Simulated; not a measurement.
# SiH (sextet): wave-function methods side by side, cc-pVTZ

Aim: climb from Hartree-Fock through coupled cluster and multireference methods for SiH (sextet) at one geometry and basis, and see what each rung misses.

Program: an electronic-structure code, Gaussian basis. Level of theory: cc-pVTZ, core rule «outside noble gas», up to 5 orbitals frozen. These are calculated values, not measurements.

To be run: UHF; CCSD(T) on ROHF; CCSD(T) on UHF; BCCD(T) on ROHF; CISD; CCSDT(Q) on ROHF; CCSDT(Q) on UHF; CASSCF and MRCISD+Q, 5 electrons in 5 orbitals; CASSCF and NEVPT4(SD), 5 electrons in 5 orbitals; CASSCF and NEVPT2, 5 electrons in 5 orbitals; Full CI.

20 further runs of the same task are left out: 3 for a known fault of the program, 6 that didn't finish, 11 set aside as unsound or not needed.

**1. The geometry**

The geometry is a PBE0/def2-TZVP stationary point (not a proven minimum) of the parent state, kept for this charge and spin.

2 atoms, charge 0, spin multiplicity 6.

Atoms are counted from 1 here; the program's logs count them from 0.

Bond lengths: Si1–H2 1.500 Å.

Geometry (Å):

```xyz
2
HSi
Si    0.0000    0.0000    0.0000
H     0.0000    0.0000    1.4995
```

In the tables R marks a restricted open-shell determinant and U an unrestricted one; 'valence' is the active space of 5 electrons in 5 orbitals; energies count from the table's Hartree-Fock row.

**2. UHF**

The input, in.yaml:

```yaml
crystal:
  periodic: [false, false, false]
  atoms:
    - {symbol: Si, position_ang: [0.000000, 0.000000, 0.000000]}
    - {symbol: H, position_ang: [0.000000, 0.000000, 1.499536]}
basis:
  gaussian: {orbitals: cc-pVTZ}
magnetization: {spin_polarized: true, initial_magnetization: 5}
hamiltonian: {xc: hf}
output: {orbitals: {seedname: orbitals}}
```

Started as:

```sh
> dft run in.yaml --threads 1 --pin off --events-out ev --progress --plain --max-ram 2393MiB
```

Output:

```text
Functional definition: HF
  name "HF"
  cite "Fock, Z. Phys. 61, 126 (1930) doi:10.1007/BF01340294"
  parent pbe
  exchange = exact_x
  correlation = 0
415 factors; their error is unknown
mean field evaluation 1: about -7865.6436 eV, gradient 6.3e0 eV
mean field evaluation 2: about -7866.0851 eV, gradient 2.0e0 eV
mean field evaluation 4: about -7866.1538 eV, gradient 3.3e-1 eV
mean field evaluation 8: about -7866.3656 eV, gradient 1.2e-1 eV
mean field -7866.36561074 eV, -289.0836041805 hartree, gradient 2.0e-5 eV, S^2 8.750050; 0 other end points of the search recorded, 0 dependent functions left out
reference -7866.36561074 eV, -289.0836041805 hartree; 10, 5 occupied and 38, 43 virtual orbitals, 415 factors
Total energy: -7866.36561074 eV, -289.0836041805 hartree
```

Run time: 0.15 s. Hardware: 1 thread of Arm Neoverse V1, shared host.

From the report: ⟨S²⟩ of the determinant 8.750 (pure sextet: 8.75).

**3. CCSD(T) on ROHF**

The input, in.yaml:

```yaml
crystal:
  periodic: [false, false, false]
  atoms:
    - {symbol: Si, position_ang: [0.000000, 0.000000, 0.000000]}
    - {symbol: H, position_ang: [0.000000, 0.000000, 1.499536]}
basis:
  gaussian: {orbitals: cc-pVTZ}
magnetization: {spin_polarized: false, initial_magnetization: 5}
correlation: {method: ccsd_t, electrons: outside_noble_gas}
output: {forces: true}
```

The command is unchanged.

Output, cut to the lines that bear on the results:

```text
Functional definition: HF
  name "HF"
  cite "Fock, Z. Phys. 61, 126 (1930) doi:10.1007/BF01340294"
  parent pbe
[...]
282 factors; integrals over basis functions are off by at most 9.1e-4 eV
[...]
mean field -7866.36190413 eV, -289.0834679650 hartree, gradient 2.6e-6 eV, S^2 8.750000; 0 other end points of the search recorded, 0 dependent functions left out
[...]
5 core orbitals not correlated: weight in the atoms' cores, before any rotation towards them, 1.000 or more for the frozen orbitals, at most 0.000 for the correlated occupied ones
reference -7866.36190413 eV, -289.0834679650 hartree; 5, 0 occupied and 38, 43 virtual orbitals, 282 factors
second order -0.67594463 eV of doubles, -0.00000002 eV of singles
cycle   1  -0.85144293 eV  change   -1.8e-1 eV  update   3.6e-2
[...]
cycle   9  -0.92951650 eV  change   -6.9e-7 eV  update   1.0e-6
perturbative correction -0.01572208 eV, -0.0005777760 hartree
[...]
Total energy: -7867.30714271 eV, -289.1182048424 hartree
Atom 0 at     0.000000     0.000000     0.000000 Å, force    -0.000000     0.000000    -9.124996 eV/Å
Atom 1 at     0.000000     0.000000     1.499536 Å, force     0.000000    -0.000000     9.124996 eV/Å
Dipole moment:     0.000000     0.000000     0.339133 e Å
```

Wall time 1.3 s (1 thread of Arm Neoverse V1, shared host).

From the report: correlation -0.9452 eV; T1 0.011; largest double amplitude 0.06.

**4. CCSD(T) on UHF**

in.yaml, as its differences from that of step 3:

```diff
@@ -7,3 +7,3 @@
   gaussian: {orbitals: cc-pVTZ}
-magnetization: {spin_polarized: false, initial_magnetization: 5}
+magnetization: {spin_polarized: true, initial_magnetization: 5}
 correlation: {method: ccsd_t, electrons: outside_noble_gas}
```

The command is unchanged.

Output, cut to the lines that bear on the results:

```text
Functional definition: HF
  name "HF"
  cite "Fock, Z. Phys. 61, 126 (1930) doi:10.1007/BF01340294"
  parent pbe
[...]
282 factors; integrals over basis functions are off by at most 9.1e-4 eV
[...]
mean field -7866.36590278 eV, -289.0836149130 hartree, gradient 1.5e-6 eV, S^2 8.750050; 0 other end points of the search recorded, 0 dependent functions left out
5 core orbitals not correlated: weight in the atoms' cores, before any rotation towards them, 1.000 or more for the frozen orbitals, at most 0.000 for the correlated occupied ones
reference -7866.36590278 eV, -289.0836149130 hartree; 5, 0 occupied and 38, 43 virtual orbitals, 282 factors
second order -0.67588977 eV of doubles, -0.00000000 eV of singles
cycle   1  -0.85137492 eV  change   -1.8e-1 eV  update   3.6e-2
[...]
cycle   9  -0.92942983 eV  change   -7.7e-7 eV  update   1.0e-6
perturbative correction -0.01571795 eV, -0.0005776241 hartree
[...]
Total energy: -7867.31105056 eV, -289.1183484533 hartree
Atom 0 at     0.000000     0.000000     0.000000 Å, force    -0.000000    -0.000000    -9.125460 eV/Å
Atom 1 at     0.000000     0.000000     1.499536 Å, force     0.000000     0.000000     9.125460 eV/Å
Dipole moment:     0.000000     0.000000     0.338949 e Å
```

Run time: 1.2 s. Hardware: 1 thread of Arm Neoverse V1, shared host.

From the report: ⟨S²⟩ of the determinant 8.750 (pure sextet: 8.75); correlation -0.9451 eV; T1 0.011; largest double amplitude 0.06.

**5. BCCD(T) on ROHF**

The input, in.yaml:

```yaml
crystal:
  periodic: [false, false, false]
  atoms:
    - {symbol: Si, position_ang: [0.000000, 0.000000, 0.000000]}
    - {symbol: H, position_ang: [0.000000, 0.000000, 1.499536]}
basis:
  gaussian: {orbitals: cc-pVTZ}
magnetization: {spin_polarized: false, initial_magnetization: 5}
correlation: {method: bccd_t, electrons: outside_noble_gas}
```

Launched as before.

Output, cut to the lines that bear on the results:

```text
Functional definition: HF
  name "HF"
  cite "Fock, Z. Phys. 61, 126 (1930) doi:10.1007/BF01340294"
  parent pbe
[...]
282 factors; integrals over basis functions are off by at most 9.1e-4 eV
[...]
mean field -7866.36190413 eV, -289.0834679650 hartree, gradient 2.6e-6 eV, S^2 8.750000; 0 other end points of the search recorded, 0 dependent functions left out
[...]
5 core orbitals not correlated: weight in the atoms' cores, before any rotation towards them, 1.000 or more for the frozen orbitals, at most 0.000 for the correlated occupied ones
reference -7866.36190413 eV, -289.0834679650 hartree; 5, 0 occupied and 38, 43 virtual orbitals, 282 factors
second order -0.67594463 eV of doubles, -0.00000002 eV of singles
cycle   1  -0.85312341 eV  change   -1.8e-1 eV  update   3.6e-2
[...]
cycle   8  -0.92913666 eV  change   -1.8e-6 eV  update   4.3e-6
perturbative correction -0.01610256 eV, -0.0005917580 hartree
Total energy: -7867.30714334 eV, -289.1182048654 hartree
```

It took 0.72 s on 1 thread of Arm Neoverse V1, shared host.

From the report: correlation -0.9452 eV; largest double amplitude 0.06.

**6. CISD**

in.yaml, as its differences from that of step 5:

```diff
@@ -8,2 +8,2 @@
 magnetization: {spin_polarized: false, initial_magnetization: 5}
-correlation: {method: bccd_t, electrons: outside_noble_gas}
+correlation: {active_space: {ras: {orbitals: [0, 5, 38], electrons: 5, max_holes: 2, max_particles: 2}, fixed_orbitals: true}}
```

Launched as before.

Output:

```text
Functional definition: HF
  name "HF"
  cite "Fock, Z. Phys. 61, 126 (1930) doi:10.1007/BF01340294"
  parent pbe
  exchange = exact_x
  correlation = 0
282 factors; integrals over basis functions are off by at most 9.1e-4 eV
mean field evaluation 1: about -7864.2716 eV, gradient 1.2e1 eV
mean field evaluation 2: about -7864.2871 eV, gradient 1.2e1 eV
mean field evaluation 4: about -7866.3420 eV, gradient 9.2e-1 eV
mean field evaluation 8: about -7866.3619 eV, gradient 1.5e-4 eV
mean field -7866.36190413 eV, -289.0834679650 hartree, gradient 2.6e-6 eV, S^2 8.750000; 0 other end points of the search recorded, 0 dependent functions left out
reference -7866.36190413 eV, -289.0834679650 hartree; 10, 5 occupied and 38, 43 virtual orbitals, 282 factors
state -7867.28561665 eV, -289.1174137740 hartree
Total energy: -7867.28561665 eV, -289.1174137740 hartree
```

It took 0.75 s on 1 thread of Arm Neoverse V1, shared host.

From the report: 1,886 determinants.

**7. CCSDT(Q) on ROHF**

in.yaml, as its differences from that of step 6:

```diff
@@ -8,2 +8,2 @@
 magnetization: {spin_polarized: false, initial_magnetization: 5}
-correlation: {active_space: {ras: {orbitals: [0, 5, 38], electrons: 5, max_holes: 2, max_particles: 2}, fixed_orbitals: true}}
+correlation: {method: ccsdt_q, electrons: outside_noble_gas}
```

The command is unchanged.

Output:

```text
Functional definition: HF
  name "HF"
  cite "Fock, Z. Phys. 61, 126 (1930) doi:10.1007/BF01340294"
  parent pbe
  exchange = exact_x
  correlation = 0
521 factors; integrals over basis functions are off by at most 2.3e-7 eV
mean field evaluation 1: about -7864.2720 eV, gradient 1.2e1 eV
mean field evaluation 2: about -7864.2828 eV, gradient 1.2e1 eV
mean field evaluation 4: about -7866.3454 eV, gradient 9.2e-1 eV
mean field evaluation 8: about -7866.3619 eV, gradient 1.5e-4 eV
mean field evaluation 16: about -7866.3345 eV, gradient 9.2e-1 eV
mean field evaluation 32: about -7862.5745 eV, gradient 2.3e-2 eV
a density is far from that of the atoms, so the factors are made again for it
536 factors; integrals over basis functions are off by at most 1.6e-7 eV
mean field evaluation 64: about -7862.6358 eV, gradient 1.4e0 eV
mean field -7866.36190801 eV, -289.0834681079 hartree, gradient 1.3e-6 eV, S^2 8.750000; 1 other end points of the search recorded, 0 dependent functions left out
5 core orbitals not correlated: weight in the atoms' cores, before any rotation towards them, 1.000 or more for the frozen orbitals, at most 0.000 for the correlated occupied ones
reference -7866.36190801 eV, -289.0834681079 hartree; 5, 0 occupied and 38, 43 virtual orbitals, 536 factors
second order -0.67593395 eV of doubles, -0.00000002 eV of singles
cycle   1  -0.85143379 eV  change   -1.8e-1 eV  update   3.7e-2
cycle   2  -0.94572897 eV  change   -9.4e-2 eV  update   1.6e-2
cycle   3  -0.95131055 eV  change   -5.6e-3 eV  update   4.8e-3
cycle   4  -0.95034354 eV  change    9.7e-4 eV  update   1.6e-3
cycle   5  -0.94998977 eV  change    3.5e-4 eV  update   4.2e-4
cycle   6  -0.95022100 eV  change   -2.3e-4 eV  update   1.2e-4
cycle   7  -0.95024100 eV  change   -2.0e-5 eV  update   3.5e-5
cycle   8  -0.95021744 eV  change    2.4e-5 eV  update   7.4e-6
cycle   9  -0.95022056 eV  change   -3.1e-6 eV  update   1.8e-6
cycle  10  -0.95022065 eV  change   -9.1e-8 eV  update   5.4e-7
perturbative correction -0.00012567 eV, -0.0000046182 hartree
Total energy: -7867.31225434 eV, -289.1183926911 hartree
```

Wall time 6 s (1 thread of Arm Neoverse V1, shared host).

From the report: correlation -0.9503 eV; T1 0.012; largest double amplitude 0.07.

**8. CCSDT(Q) on UHF**

in.yaml, as its differences from that of step 7:

```diff
@@ -7,3 +7,3 @@
   gaussian: {orbitals: cc-pVTZ}
-magnetization: {spin_polarized: false, initial_magnetization: 5}
+magnetization: {spin_polarized: true, initial_magnetization: 5}
 correlation: {method: ccsdt_q, electrons: outside_noble_gas}
```

Launched as before.

Output:

```text
Functional definition: HF
  name "HF"
  cite "Fock, Z. Phys. 61, 126 (1930) doi:10.1007/BF01340294"
  parent pbe
  exchange = exact_x
  correlation = 0
521 factors; integrals over basis functions are off by at most 2.3e-7 eV
mean field evaluation 1: about -7865.8386 eV, gradient 6.3e0 eV
mean field evaluation 2: about -7865.8486 eV, gradient 6.3e0 eV
mean field evaluation 4: about -7866.3491 eV, gradient 6.5e-1 eV
mean field evaluation 8: about -7866.3659 eV, gradient 1.3e-3 eV
mean field evaluation 16: about -7866.3519 eV, gradient 1.3e-1 eV
a density is far from that of the atoms, so the factors are made again for it
536 factors; integrals over basis functions are off by at most 1.6e-7 eV
mean field evaluation 32: about -7865.8386 eV, gradient 6.3e0 eV
mean field -7866.36590666 eV, -289.0836150556 hartree, gradient 5.0e-6 eV, S^2 8.750050; 1 other end points of the search recorded, 0 dependent functions left out
5 core orbitals not correlated: weight in the atoms' cores, before any rotation towards them, 1.000 or more for the frozen orbitals, at most 0.000 for the correlated occupied ones
reference -7866.36590666 eV, -289.0836150556 hartree; 5, 0 occupied and 38, 43 virtual orbitals, 536 factors
second order -0.67587913 eV of doubles, -0.00000000 eV of singles
cycle   1  -0.85136579 eV  change   -1.8e-1 eV  update   3.7e-2
cycle   2  -0.94563891 eV  change   -9.4e-2 eV  update   1.6e-2
cycle   3  -0.95121924 eV  change   -5.6e-3 eV  update   4.8e-3
cycle   4  -0.95025137 eV  change    9.7e-4 eV  update   1.6e-3
cycle   5  -0.94989789 eV  change    3.5e-4 eV  update   4.2e-4
cycle   6  -0.95012899 eV  change   -2.3e-4 eV  update   1.2e-4
cycle   7  -0.95014891 eV  change   -2.0e-5 eV  update   3.5e-5
cycle   8  -0.95012542 eV  change    2.3e-5 eV  update   7.4e-6
cycle   9  -0.95012850 eV  change   -3.1e-6 eV  update   1.8e-6
cycle  10  -0.95012862 eV  change   -1.1e-7 eV  update   5.4e-7
perturbative correction -0.00012821 eV, -0.0000047117 hartree
Total energy: -7867.31616349 eV, -289.1185363499 hartree
```

Wall time 5.5 s (1 thread of Arm Neoverse V1, shared host).

From the report: ⟨S²⟩ of the determinant 8.750 (pure sextet: 8.75); correlation -0.9503 eV; T1 0.012; largest double amplitude 0.07.

(Continued in part 2 of 2.)
